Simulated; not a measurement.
Cubic perovskite KTaO3 was calculated with r²SCAN (PAW).

Numerical settings: plane-wave cutoff 600 eV, 6×6×6 k mesh, scalar-relativistic PAW data made under PBE.

The cell has the measured lattice: a = b = c = 3.9885 Å, α = β = γ = 90.00°.

Task: What does this level give for the elastic constant C44, Poisson ratio, polycrystal shear modulus (Hill average), elastic constant C11 and elastic constant C12?

Result: 
- elastic constant C44 = 108 GPa
- Poisson ratio = 0.235
- polycrystal shear modulus (Hill average) = 136 GPa
- elastic constant C11 = 464 GPa
- elastic constant C12 = 83.3 GPa

Measured, for comparison: elastic constant C44 109 GPa, elastic constant C11 431 GPa, elastic constant C12 103 GPa (temperature not stated, not corrected to a static lattice; as tabulated in arXiv:2111.11352). Computed (rounded) less measured: elastic constant C44 -0.9 %, elastic constant C11 +8 %, elastic constant C12 -19 %. The cell was held at the lattice constant measured at 300 K, so the computed values already include thermal expansion up to that temperature, but no other effect of temperature.

Note: the cell isn't this level's own, so it is under some stress, which shifts stiffness and frequencies.

Elastic constants are with the ions relaxed.

Spin–orbit coupling is not included.

Computed values are for the static lattice.
